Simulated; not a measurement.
According to PBE (plane waves, PAW), SnS₂ in the CdI2 type structure (P-3m1) relaxes to a = 3.702 Å, c = 6.983 Å. Sn has 6 nearest neighbours from 2.60 Å (octahedral); S has 3 nearest neighbours from 2.60 Å (trigonal pyramidal). Against the elements it lies at -0.39 eV/atom, with no fitted shifts.

The Kohn–Sham gap is 1.54 eV (indirect).

Measured, for comparison: gap (eV) 2.18 [indirect; temperature not stated; as given in Joseph M. Gonzalez, Ivan I. Oleynik, Physical review. B. (2016), arXiv:1609.04381] against 1.54 (no spin–orbit coupling); a (Å) 3.646 [room temperature; as given in arXiv:1803.05430] against 3.702; c (Å) 5.893 [room temperature; as given in arXiv:1803.05430] against 6.983 (so far off that another phase or state, or a fault of the measured value, is possible). The calculation is for a static lattice.

The cell was relaxed with PBE under the symmetry of its start. The volume lies over 15 % above that of the usual cell of this phase: another minimum, or an error of the functional. A crystal of weakly bound layers computed without a dispersion correction: the cell and the soft elastic constants depend strongly on that. The references are the lowest solids computed at this level, not always the standard phases. Spin–orbit coupling is left out wherever it is not named.

Potentials: the later of the program's two PAW sets.
